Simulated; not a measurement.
Species: C2H7N, charge 0, singlet. C2H7N (SMILES CCN).
B3LYP-D3(BJ)/def2-TZVP minimum from the program:
```
C
H 1 1.0932
H 1 1.0932 2 106.13
N 1 1.4627 2 107.63 3 115.01
H 4 1.0142 1 110.48 2 64.07
H 4 1.0142 5 106.70 1 -120.14
C 1 1.5281 2 109.64 3 -118.33
H 7 1.0931 1 110.87 2 -62.07
H 7 1.0931 8 107.82 1 121.53
H 7 1.0933 8 107.89 9 116.28
```

Total energies in hartree. UHF or UKS for unpaired electrons; spin-orbit terms are left out. Correlated methods leave the cores frozen. No relativity. For partners of very few electrons the exact lower level stands in for a higher one.

```tsv
species	HF/cc-pVTZ	CCSD(T)/cc-pVTZ	HF/cc-pVQZ	CCSD(T)/cc-pVQZ	CCSD(T)/cc-pVDZ	CCSDT(Q)/cc-pVDZ
1: C2H7N (SMILES CCN)	-134.30393	-134.93930	-134.31373	-134.98187	-134.78754	-134.78911
2: C (triplet)	-37.69157	-37.78076	-37.69331	-37.78654	-37.76038	-37.76071
3: N (quartet)	-54.40069	-54.51471	-54.40372	-54.52482	-54.47850	-54.47866
4: H (doublet)	-0.49981	-0.49981	-0.49995	-0.49995	-0.49928	-0.49928
```

**Question.** Work out the enthalpy of formation at 298 K (by atomisation, with harmonic B3LYP-D3(BJ) thermal terms and the atoms' measured values of the G2/97 table; no spin-orbit terms) in kJ/mol: take Hartree-Fock from cc-pVQZ, extrapolate the CCSD(T) correlation energy as X^-3 (X = 3, 4), and add CCSDT(Q) - CCSD(T) in cc-pVDZ. The further terms named in the bracket sum to +1.38105 hartree. 1 hartree = 2625.5 kJ/mol.

**Answer.** 
Species 1: correlation (64·(-0.66814) - 27·(-0.63537))/37 = -0.69205; step -0.00157; E1 = -134.31373 + (-0.69205) + (-0.00157) = -135.00735
Species 2: correlation (64·(-0.09323) - 27·(-0.08919))/37 = -0.09618; step -0.00033; E2 = -37.69331 + (-0.09618) + (-0.00033) = -37.78982
Species 3: correlation (64·(-0.12110) - 27·(-0.11402))/37 = -0.12627; step -0.00016; E3 = -54.40372 + (-0.12627) + (-0.00016) = -54.53015
Species 4: correlation (64·(0.00000) - 27·(0.00000))/37 = 0.00000; step +0.00000; E4 = -0.49995 + (0.00000) + (+0.00000) = -0.49995
+1·E1 -2·E2 -1·E3 -7·E4 +1.38105 = -0.01686 hartree = -44.3 kJ/mol. Measured: -11.3 kcal/mol, -47.3 kJ/mol (G2/97 table in ASE (Curtiss et al.)); atomic spin-orbit terms, which the calculations lack, would raise the computed values. The composite differs from it by +3.0 kJ/mol; core, relativistic and spin-orbit terms are not in it.
